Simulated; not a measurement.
Zinc-blende AlSb, treated with PBE (plane waves, PAW).

Numerical settings: plane-wave cutoff 520 eV, 10×10×10 k mesh, scalar-relativistic PAW data made under PBE.

Computed at the level's own relaxed cell.

```
AlSb
1.0
    0.00000     3.11244     3.11244
    3.11244     0.00000     3.11244
    3.11244     3.11244     0.00000
Al Sb
1 1
Direct
  0.00000   0.00000   0.00000
  0.75000   0.75000   0.75000
```

Give the elastic tensor (Voigt notation, GPa, ions relaxed, in the Cartesian axes of the cell as printed).


```
   76.6    35.7    35.7     0.0     0.0     0.0
   35.7    76.6    35.7     0.0     0.0     0.0
   35.7    35.7    76.6     0.0     0.0     0.0
    0.0     0.0     0.0    36.6     0.0     0.0
    0.0     0.0     0.0     0.0    36.6     0.0
    0.0     0.0     0.0     0.0     0.0    36.6
```

Measured, for comparison: elastic constant C11 87.7 GPa, elastic constant C12 43.4 GPa, elastic constant C44 40.8 GPa (temperature not stated, no zero-point or thermal correction; as tabulated in Oses et al. (2018), arXiv:1811.08464). Computed less measured: elastic constant C11 -13 %, elastic constant C12 -18 %, elastic constant C44 -10 %.

Static lattice: no zero-point or thermal effects.
